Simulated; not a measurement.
# CHAl (singlet): one geometry, many settings at scale of all distances = 1.731

What do other methods and options give for CHAl (singlet) at this geometry, and how long do they take?

Program: an electronic-structure code, Gaussian basis. Level of theory: the settings change from run to run. These are calculated values, not measurements.

21 further runs of the same task are left out: 2 for a known fault of the program, 15 that didn't finish, 4 set aside as unsound or not needed.

**1. What is computed**

The geometry derives from a PBE0/def2-TZVP stationary point (not a proven minimum). All distances are scaled together.

3 atoms, charge 0, spin multiplicity 1.

Atoms are counted from 1 here; the program's logs count them from 0.

No contacts short enough for the rule that draws bonds.

**2. MRCISD+Q(relaxed)(2,3)/def2-SVP**

The input, in.yaml:

```yaml
crystal:
  periodic: [false, false, false]
  atoms:
    - {symbol: Al, position_ang: [0.000000, 0.000000, 0.191805]}
    - {symbol: C, position_ang: [0.000000, 0.000000, -3.137824]}
    - {symbol: H, position_ang: [0.000000, 0.000000, 2.946018]}
basis:
  gaussian: {orbitals: def2-SVP}
correlation: {method: fic_mrcisd_q_relaxed, electrons: outside_noble_gas, active_space: {window: {electrons: 2, orbitals: 3}}}
scf: {lower_state_search: off}
```

The run is started by

```console
> dft run in.yaml --threads 1 --pin off --events-out ev --progress --plain --max-ram 2393MiB
```

The log of the run, shortened:

```text
Functional definition: HF
  name "HF"
  cite "Fock, Z. Phys. 61, 126 (1930) doi:10.1007/BF01340294"
  parent pbe
[...]
353 factors; integrals over basis functions are off by at most 6.5e-4 eV
[...]
mean field -7614.86360471 eV, -279.8410759330 hartree, gradient 6.4e-7 eV, S^2 0.000000; 0 other end points of the search recorded, 0 dependent functions left out
reference -7614.86360471 eV, -279.8410759330 hartree; 10, 10 occupied and 27, 27 virtual orbitals, 353 factors
state -7615.80620077 eV, -279.8757156995 hartree
contracted CI cycle   1: correlation -0.00000000 eV, -0.0000000000 hartree, residual 1.32e1 eV
contracted CI cycle   2: correlation -3.41848996 eV, -0.1256271890 hartree, residual 2.90e0 eV
contracted CI cycle   3: correlation -3.65502259 eV, -0.1343196028 hartree, residual 1.18e0 eV
contracted CI cycle   4: correlation -3.70088229 eV, -0.1360049157 hartree, residual 6.89e-1 eV
contracted CI cycle   5: correlation -3.71827312 eV, -0.1366440170 hartree, residual 5.25e-1 eV
contracted CI cycle   6: correlation -3.72840364 eV, -0.1370163066 hartree, residual 3.48e-1 eV
contracted CI cycle   7: correlation -3.73281221 eV, -0.1371783187 hartree, residual 2.09e-1 eV
contracted CI cycle   8: correlation -3.73467111 eV, -0.1372466319 hartree, residual 1.48e-1 eV
contracted CI cycle   9: correlation -3.73543836 eV, -0.1372748276 hartree, residual 8.13e-2 eV
contracted CI cycle  10: correlation -3.73562572 eV, -0.1372817132 hartree, residual 4.18e-2 eV
contracted CI cycle  11: correlation -3.73568584 eV, -0.1372839224 hartree, residual 2.13e-2 eV
contracted CI cycle  12: correlation -3.73570622 eV, -0.1372846713 hartree, residual 1.53e-2 eV
contracted CI cycle  13: correlation -3.73571640 eV, -0.1372850455 hartree, residual 9.66e-3 eV
contracted CI cycle  14: correlation -3.73572185 eV, -0.1372852457 hartree, residual 9.27e-3 eV
contracted CI cycle  15: correlation -3.73572547 eV, -0.1372853789 hartree, residual 6.20e-3 eV
contracted CI cycle  16: correlation -3.73572680 eV, -0.1372854276 hartree, residual 3.21e-3 eV
contracted CI cycle  17: correlation -3.73572717 eV, -0.1372854413 hartree, residual 2.21e-3 eV
contracted CI cycle  18: correlation -3.73572733 eV, -0.1372854474 hartree, residual 1.56e-3 eV
contracted CI cycle  19: correlation -3.73572743 eV, -0.1372854508 hartree, residual 1.06e-3 eV
contracted CI cycle  20: correlation -3.73572747 eV, -0.1372854523 hartree, residual 6.46e-4 eV
state -7615.80620077 eV, -279.8757156995 hartree; corrected -7620.18625145 eV, -280.0366795931 hartree
Total energy: -7620.18625145 eV, -280.0366795931 hartree
Checks for a lower state left out: stability, starts, cluster_reference, orbital_swaps, neighbouring_geometries, increment
```


From the report: 5 determinants; active occupations 1.90, 0.05, 0.05.

**3. CCSDT(Q)/B on UHF/6-31G**

The input, in.yaml:

```yaml
crystal:
  periodic: [false, false, false]
  atoms:
    - {symbol: Al, position_ang: [0.000000, 0.000000, 0.191805]}
    - {symbol: C, position_ang: [0.000000, 0.000000, -3.137824]}
    - {symbol: H, position_ang: [0.000000, 0.000000, 2.946018]}
basis:
  gaussian: {orbitals: 6-31G, fitting: {mean_field: def2-universal-jkfit}}
magnetization: {spin_polarized: true, initial_magnetization: 0}
correlation: {method: ccsdt_q_b, electrons: outside_noble_gas}
output: {forces: true}
```

Launched as before.

The log of the run:

```text
Functional definition: HF
  name "HF"
  cite "Fock, Z. Phys. 61, 126 (1930) doi:10.1007/BF01340294"
  parent pbe
  exchange = exact_x
  correlation = 0
221 factors; integrals over basis functions are off by at most 1.5e-1 eV
mean field evaluation 1: about -7615.2275 eV, gradient 1.1e1 eV
mean field evaluation 2: about -7617.3478 eV, gradient 2.8e0 eV
mean field evaluation 4: about -7617.4408 eV, gradient 8.5e-2 eV
mean field evaluation 8: about -7617.7156 eV, gradient 1.7e0 eV
mean field evaluation 16: about -7618.1314 eV, gradient 7.7e0 eV
mean field evaluation 32: about -7619.1282 eV, gradient 4.0e-2 eV
mean field evaluation 64: about -7619.9763 eV, gradient 8.4e-2 eV
mean field evaluation 96: about -7619.3009 eV, gradient 2.2e-2 eV
mean field evaluation 128: about -7619.3696 eV, gradient 4.7e-1 eV
mean field evaluation 160: about -7620.0696 eV, gradient 7.9e-2 eV
mean field evaluation 192: about -7620.0333 eV, gradient 1.2e-1 eV
mean field evaluation 224: about -7619.1109 eV, gradient 1.2e0 eV
mean field evaluation 256: about -7619.5473 eV, gradient 1.1e-1 eV
mean field evaluation 288: about -7619.1034 eV, gradient 2.9e-1 eV
mean field evaluation 320: about -7617.7021 eV, gradient 2.4e-1 eV
mean field evaluation 352: about -7617.4409 eV, gradient 1.6e-2 eV
mean field evaluation 384: about -7619.9719 eV, gradient 2.9e-4 eV
mean field evaluation 416: about -7619.2087 eV, gradient 2.5e-4 eV
mean field evaluation 448: about -7619.2250 eV, gradient 3.9e-3 eV
mean field evaluation 480: about -7619.1374 eV, gradient 5.2e-2 eV
mean field evaluation 512: about -7619.0470 eV, gradient 4.6e-2 eV
mean field evaluation 544: about -7619.0496 eV, gradient 2.8e0 eV
mean field evaluation 576: about -7614.1386 eV, gradient 3.6e0 eV
mean field evaluation 608: about -7617.5299 eV, gradient 3.3e-1 eV
mean field evaluation 640: about -7619.9544 eV, gradient 8.7e-1 eV
mean field evaluation 672: about -7619.0468 eV, gradient 6.0e-3 eV
mean field evaluation 704: about -7619.1371 eV, gradient 8.7e-2 eV
mean field evaluation 736: about -7619.2409 eV, gradient 9.0e-1 eV
mean field evaluation 768: about -7619.0930 eV, gradient 3.1e-2 eV
mean field evaluation 800: about -7620.0336 eV, gradient 3.0e-3 eV
mean field evaluation 832: about -7617.6646 eV, gradient 1.0e0 eV
mean field evaluation 864: about -7620.0586 eV, gradient 5.3e-1 eV
mean field evaluation 896: about -7619.2250 eV, gradient 4.1e-3 eV
mean field evaluation 928: about -7619.0472 eV, gradient 2.1e-2 eV
mean field evaluation 960: about -7619.0468 eV, gradient 1.1e-3 eV
mean field evaluation 992: about -7619.2752 eV, gradient 1.2e0 eV
mean field evaluation 1024: about -7619.1376 eV, gradient 1.1e-2 eV
mean field evaluation 1056: about -7619.9719 eV, gradient 1.8e-6 eV
mean field evaluation 1088: about -7617.6962 eV, gradient 1.1e-2 eV
mean field evaluation 1120: about -7619.2087 eV, gradient 2.2e-2 eV
mean field evaluation 1152: about -7618.3350 eV, gradient 2.1e-3 eV
mean field evaluation 1184: about -7619.6807 eV, gradient 1.8e-1 eV
mean field evaluation 1216: about -7619.0926 eV, gradient 6.5e-2 eV
mean field evaluation 1248: about -7619.0473 eV, gradient 6.6e-4 eV
mean field evaluation 1280: about -7619.4551 eV, gradient 1.8e0 eV
mean field evaluation 1312: about -7618.1157 eV, gradient 3.9e-2 eV
mean field evaluation 1344: about -7617.4977 eV, gradient 1.4e0 eV
mean field evaluation 1376: about -7617.5448 eV, gradient 4.6e-2 eV
mean field evaluation 1408: about -7617.4222 eV, gradient 8.0e-3 eV
mean field evaluation 1440: about -7610.1950 eV, gradient 9.2e0 eV
mean field evaluation 1472: about -7619.9705 eV, gradient 1.0e-1 eV
mean field evaluation 1504: about -7619.5474 eV, gradient 3.9e-2 eV
mean field evaluation 1536: about -7619.6120 eV, gradient 1.7e0 eV
mean field evaluation 1568: about -7619.2027 eV, gradient 2.4e-1 eV
mean field evaluation 1600: about -7610.5435 eV, gradient 1.8e1 eV
mean field evaluation 1632: about -7618.8973 eV, gradient 3.3e0 eV
mean field evaluation 1664: about -7618.1074 eV, gradient 4.0e-1 eV
mean field evaluation 1696: about -7618.1143 eV, gradient 1.4e-1 eV
mean field evaluation 1728: about -7616.0192 eV, gradient 7.2e-1 eV
mean field evaluation 1760: about -7617.5738 eV, gradient 7.9e-1 eV
mean field evaluation 1792: about -7615.5663 eV, gradient 4.9e-3 eV
mean field evaluation 1824: about -7616.2564 eV, gradient 6.4e0 eV
mean field evaluation 1856: about -7619.1045 eV, gradient 1.2e-2 eV
mean field evaluation 1888: about -7617.6961 eV, gradient 6.9e-2 eV
mean field evaluation 1920: about -7619.0359 eV, gradient 3.7e0 eV
mean field evaluation 1952: about -7619.5441 eV, gradient 2.2e-1 eV
mean field evaluation 1984: about -7619.0143 eV, gradient 3.2e0 eV
mean field evaluation 2016: about -7619.5471 eV, gradient 9.5e-2 eV
mean field evaluation 2048: about -7619.2250 eV, gradient 2.4e-2 eV
mean field evaluation 2080: about -7619.4997 eV, gradient 4.9e-3 eV
mean field evaluation 2112: about -7618.0373 eV, gradient 5.0e0 eV
mean field evaluation 2144: about -7617.6972 eV, gradient 1.6e-2 eV
mean field evaluation 2176: about -7617.5992 eV, gradient 2.3e-1 eV
mean field evaluation 2208: about -7619.4997 eV, gradient 9.6e-4 eV
mean field -7620.07023528 eV, -280.0324160776 hartree, gradient 2.4e-6 eV, S^2 2.033349; 53 other end points of the search recorded, 0 dependent functions left out
determinant -7620.07023528 eV, -280.0324160776 hartree, with singles and doubles -7621.96633455 eV, -280.1020964403 hartree
determinant -7620.03360755 eV, -280.0310700331 hartree, with singles and doubles -7621.91026177 eV, -280.1000358038 hartree
determinant -7619.97193004 eV, -280.0288034264 hartree, with singles and doubles -7621.84980830 eV, -280.0978141798 hartree
determinant -7619.68309038 eV, -280.0181887648 hartree, with singles and doubles -7622.50373107 eV, -280.1218453981 hartree
determinant -7619.54752006 eV, -280.0132066473 hartree, with singles and doubles -7622.35292917 eV, -280.1163035308 hartree
determinant -7619.49973102 eV, -280.0114504326 hartree, with singles and doubles -7621.55883325 eV, -280.0871210439 hartree
determinant -7619.30096070 eV, -280.0041457580 hartree, with singles and doubles -7621.42400977 eV, -280.0821663725 hartree
determinant -7619.27632207 eV, -280.0032403051 hartree, with singles and doubles -7622.42801992 eV, -280.1190630647 hartree
determinant -7619.22500434 eV, -280.0013544134 hartree, with singles and doubles -7621.54970126 eV, -280.0867854495 hartree
determinant -7619.20871693 eV, -280.0007558621 hartree, with singles and doubles -7622.26670890 eV, -280.1131349942 hartree
determinant -7619.18297155 eV, -279.9998097366 hartree, with singles and doubles -7621.41081008 eV, -280.0816812925 hartree
determinant -7619.13765546 eV, -279.9981444010 hartree, with singles and doubles -7621.57479413 eV, -280.0877075953 hartree
determinant -7619.10450039 eV, -279.9969259749 hartree, with singles and doubles -7622.28003127 eV, -280.1136245820 hartree
determinant -7619.09307302 eV, -279.9965060267 hartree, with singles and doubles -7621.27549273 eV, -280.0767084716 hartree
determinant -7619.04725727 eV, -279.9948223289 hartree, with singles and doubles -7621.21399280 eV, -280.0744483912 hartree
determinant -7619.04684131 eV, -279.9948070429 hartree, with singles and doubles -7621.33352430 eV, -280.0788410927 hartree
determinant -7618.64922533 eV, -279.9801949249 hartree, with singles and doubles -7621.83397023 eV, -280.0972321412 hartree
determinant -7618.46610011 eV, -279.9734651972 hartree, with singles and doubles -7621.57119874 eV, -280.0875754673 hartree
determinant -7618.33503388 eV, -279.9686486023 hartree, with singles and doubles -7621.88375473 eV, -280.0990616881 hartree
determinant -7618.12368604 eV, -279.9608817124 hartree, with singles and doubles -7619.17365196 eV, -279.9994672483 hartree
determinant -7618.11585940 eV, -279.9605940886 hartree, with singles and doubles -7621.26488656 eV, -280.0763187021 hartree
determinant -7618.09562964 eV, -279.9598506587 hartree, with singles and doubles -7619.14878335 eV, -279.9985533436 hartree
determinant -7617.93971479 eV, -279.9541208935 hartree, with singles and doubles -7620.96986966 eV, -280.0654770310 hartree
determinant -7617.69719186 eV, -279.9452083404 hartree, with singles and doubles -7620.09091679 eV, -280.0331761089 hartree
determinant -7617.69621493 eV, -279.9451724387 hartree, with singles and doubles -7621.26288151 eV, -280.0762450180 hartree
determinant -7617.60240242 eV, -279.9417248925 hartree, with singles and doubles -7620.89291443 eV, -280.0626489785 hartree
determinant -7617.60089933 eV, -279.9416696552 hartree, with singles and doubles -7620.88367015 eV, -280.0623092575 hartree
determinant -7617.57011406 eV, -279.9405383172 hartree, with singles and doubles -7621.04347841 eV, -280.0681821027 hartree
determinant -7617.54499526 eV, -279.9396152183 hartree, with singles and doubles -7620.06764211 eV, -280.0323207800 hartree
determinant -7617.51476022 eV, -279.9385041010 hartree, with singles and doubles -7620.70323453 eV, -280.0556783707 hartree
determinant -7617.44087883 eV, -279.9357890103 hartree, with singles and doubles -7620.87122651 eV, -280.0618519623 hartree
determinant -7617.42216014 eV, -279.9351011110 hartree, with singles and doubles -7619.91768136 eV, -280.0268098242 hartree
determinant -7616.64551658 eV, -279.9065599867 hartree, with singles and doubles -7619.97524505 eV, -280.0289252510 hartree
determinant -7620.07023528 eV, -280.0324160776 hartree, with singles and doubles -7621.99412915 eV, -280.1031178730 hartree
determinant -7620.03360755 eV, -280.0310700331 hartree, with singles and doubles -7621.91964005 eV, -280.1003804493 hartree
determinant -7619.97193004 eV, -280.0288034264 hartree, with singles and doubles -7621.85539384 eV, -280.0980194444 hartree
determinant -7619.68309038 eV, -280.0181887648 hartree, with singles and doubles -7622.84819921 eV, -280.1345043689 hartree
determinant -7619.54752006 eV, -280.0132066473 hartree, with singles and doubles -7622.54582529 eV, -280.1233923322 hartree
determinant -7619.49973102 eV, -280.0114504326 hartree, with singles and doubles -7621.65300193 eV, -280.0905816788 hartree
determinant -7619.30096070 eV, -280.0041457580 hartree, with singles and doubles -7621.46052474 eV, -280.0835082727 hartree
determinant -7619.27632207 eV, -280.0032403051 hartree, with singles and doubles -7622.87655565 eV, -280.1355464487 hartree
determinant -7619.22500434 eV, -280.0013544134 hartree, with singles and doubles -7621.83215053 eV, -280.0971652687 hartree
determinant -7619.20871693 eV, -280.0007558621 hartree, with singles and doubles -7622.68483579 eV, -280.1285008740 hartree
determinant -7619.18297155 eV, -279.9998097366 hartree, with singles and doubles -7621.68156304 eV, -280.0916312802 hartree
determinant -7619.13765546 eV, -279.9981444010 hartree, with singles and doubles -7621.77994980 eV, -280.0952469272 hartree
determinant -7619.10450039 eV, -279.9969259749 hartree, with singles and doubles -7622.63305826 eV, -280.1265980849 hartree
determinant -7619.09307302 eV, -279.9965060267 hartree, with singles and doubles -7621.62920302 eV, -280.0897070851 hartree
determinant -7619.04725727 eV, -279.9948223289 hartree, with singles and doubles -7621.60179689 eV, -280.0886999286 hartree
determinant -7619.04684131 eV, -279.9948070429 hartree, with singles and doubles -7621.65141446 eV, -280.0905233406 hartree
determinant -7618.64922533 eV, -279.9801949249 hartree, with singles and doubles -7622.39701577 eV, -280.1179236831 hartree
determinant -7618.46610011 eV, -279.9734651972 hartree, with singles and doubles -7622.41536605 eV, -280.1185980437 hartree
determinant -7618.33503388 eV, -279.9686486023 hartree, with singles and doubles -7622.47816928 eV, -280.1209060199 hartree
determinant -7618.12368604 eV, -279.9608817124 hartree, with no singles and doubles
determinant -7618.11585940 eV, -279.9605940886 hartree, with singles and doubles -7621.39875799 eV, -280.0812383863 hartree
determinant -7618.09562964 eV, -279.9598506587 hartree, with no singles and doubles
determinant -7617.93971479 eV, -279.9541208935 hartree, with singles and doubles -7621.91461289 eV, -280.1001957043 hartree
determinant -7617.69719186 eV, -279.9452083404 hartree, with no singles and doubles
determinant -7617.69621493 eV, -279.9451724387 hartree, with singles and doubles -7621.34672368 eV, -280.0793261610 hartree
determinant -7617.60240242 eV, -279.9417248925 hartree, with singles and doubles -7620.97847743 eV, -280.0657933609 hartree
determinant -7617.60089933 eV, -279.9416696552 hartree, with singles and doubles -7621.13284940 eV, -280.0714664261 hartree
determinant -7617.57011406 eV, -279.9405383172 hartree, with singles and doubles -7621.82736093 eV, -280.0969892540 hartree
determinant -7617.54499526 eV, -279.9396152183 hartree, with no singles and doubles
determinant -7617.51476022 eV, -279.9385041010 hartree, with no singles and doubles
determinant -7617.44087883 eV, -279.9357890103 hartree, with singles and doubles -7620.96105019 eV, -280.0651529217 hartree
determinant -7617.42216014 eV, -279.9351011110 hartree, with no singles and doubles
determinant -7616.64551658 eV, -279.9065599867 hartree, with singles and doubles -7620.75289235 eV, -280.0575032619 hartree
mean field evaluation 2240: about -7619.2763 eV, gradient 8.5e-5 eV
6 core orbitals not correlated: weight in the atoms' cores, before any rotation towards them, 1.000 or more for the frozen orbitals, at most 0.000 for the correlated occupied ones
reference -7619.27632209 eV, -280.0032403059 hartree; 4, 4 occupied and 14, 14 virtual orbitals, 221 factors
second order -1.80300065 eV of doubles, -0.00000000 eV of singles
cycle   1  -2.44587822 eV  change   -6.4e-1 eV  update   1.1e-1
cycle   2  -2.96737213 eV  change   -5.2e-1 eV  update   6.9e-2
cycle   3  -3.11601085 eV  change   -1.5e-1 eV  update   5.0e-2
cycle   4  -3.17291255 eV  change   -5.7e-2 eV  update   3.4e-2
cycle   5  -3.22277396 eV  change   -5.0e-2 eV  update   3.0e-2
cycle   6  -3.30538729 eV  change   -8.3e-2 eV  update   2.8e-2
cycle   7  -3.43250703 eV  change   -1.3e-1 eV  update   2.6e-2
cycle   8  -3.62259547 eV  change   -1.9e-1 eV  update   2.2e-2
cycle   9  -3.78863455 eV  change   -1.7e-1 eV  update   1.6e-2
cycle  10  -3.81248735 eV  change   -2.4e-2 eV  update   1.2e-2
cycle  11  -3.86762025 eV  change   -5.5e-2 eV  update   8.9e-3
cycle  12  -3.87629509 eV  change   -8.7e-3 eV  update   6.8e-3
cycle  13  -3.86798986 eV  change    8.3e-3 eV  update   5.3e-3
cycle  14  -3.89569029 eV  change   -2.8e-2 eV  update   4.4e-3
cycle  15  -3.90134192 eV  change   -5.7e-3 eV  update   2.8e-3
cycle  16  -3.89112916 eV  change    1.0e-2 eV  update   2.0e-3
cycle  17  -3.89631518 eV  change   -5.2e-3 eV  update   1.7e-3
cycle  18  -3.89621443 eV  change    1.0e-4 eV  update   1.1e-3
cycle  19  -3.89782255 eV  change   -1.6e-3 eV  update   7.6e-4
cycle  20  -3.89808289 eV  change   -2.6e-4 eV  update   4.9e-4
cycle  21  -3.89800354 eV  change    7.9e-5 eV  update   3.8e-4
cycle  22  -3.89814991 eV  change   -1.5e-4 eV  update   2.8e-4
cycle  23  -3.89810600 eV  change    4.4e-5 eV  update   2.1e-4
cycle  24  -3.89792496 eV  change    1.8e-4 eV  update   1.5e-4
cycle  25  -3.89802155 eV  change   -9.7e-5 eV  update   9.4e-5
cycle  26  -3.89792010 eV  change    1.0e-4 eV  update   6.1e-5
cycle  27  -3.89783993 eV  change    8.0e-5 eV  update   4.5e-5
cycle  28  -3.89774365 eV  change    9.6e-5 eV  update   3.8e-5
cycle  29  -3.89768084 eV  change    6.3e-5 eV  update   2.7e-5
cycle  30  -3.89767841 eV  change    2.4e-6 eV  update   2.1e-5
cycle  31  -3.89769813 eV  change   -2.0e-5 eV  update   1.6e-5
cycle  32  -3.89771398 eV  change   -1.6e-5 eV  update   1.4e-5
cycle  33  -3.89773107 eV  change   -1.7e-5 eV  update   1.1e-5
cycle  34  -3.89773808 eV  change   -7.0e-6 eV  update   7.4e-6
cycle  35  -3.89773682 eV  change    1.3e-6 eV  update   4.5e-6
cycle  36  -3.89774152 eV  change   -4.7e-6 eV  update   3.1e-6
cycle  37  -3.89774355 eV  change   -2.0e-6 eV  update   2.7e-6
cycle  38  -3.89774417 eV  change   -6.3e-7 eV  update   2.3e-6
cycle  39  -3.89774565 eV  change   -1.5e-6 eV  update   1.9e-6
cycle  40  -3.89774447 eV  change    1.2e-6 eV  update   1.5e-6
cycle  41  -3.89774300 eV  change    1.5e-6 eV  update   1.1e-6
cycle  42  -3.89774235 eV  change    6.5e-7 eV  update   8.4e-7
cycle  43  -3.89774169 eV  change    6.6e-7 eV  update   6.8e-7
cycle  44  -3.89774145 eV  change    2.4e-7 eV  update   5.1e-7
cycle  45  -3.89774140 eV  change    5.2e-8 eV  update   3.8e-7
cycle  46  -3.89774140 eV  change   -5.9e-9 eV  update   2.8e-7
perturbative correction -0.01600765 eV, -0.0005882702 hartree
WARN: the results are in doubt because among natural orbitals full CI differs from the method by +1.538 eV
the calculation of the forces begins
Total energy: -7623.19007114 eV, -280.1470679307 hartree
Atom 0 at     0.000000     0.000000     0.191805 Å, force    -0.000000     0.000000     0.553800 eV/Å
Atom 1 at     0.000000     0.000000    -3.137824 Å, force     0.000000    -0.000000     0.574267 eV/Å
Atom 2 at     0.000000     0.000000     2.946018 Å, force     0.000000    -0.000000    -1.128067 eV/Å
Dipole moment:    -0.000000     0.000000    -0.009649 e Å
In doubt: among natural orbitals full CI differs from the method by +1.538 eV
```


From the report: ⟨S²⟩ of the determinant 1.000 (pure singlet: 0.00); correlation -3.9137 eV; T1 0.055; largest double amplitude 0.92. The determinant is far from a pure spin state, so its energy mixes those of several spin states (harmless only where they are near-degenerate, as at dissociation). The program marks this result as in doubt; its last lines say why.

(Continued in part 2 of 2.)

Run times: 9 timed runs behind this (inputs of 3 atoms) needed 0.06 to 23 s of wall time each (median 0.69 s), on one thread of Arm Neoverse V2. Among them: CCSDT(Q)/def2-SVP, 22 s. The hosts were shared, so the times are rough. The program was a development build.
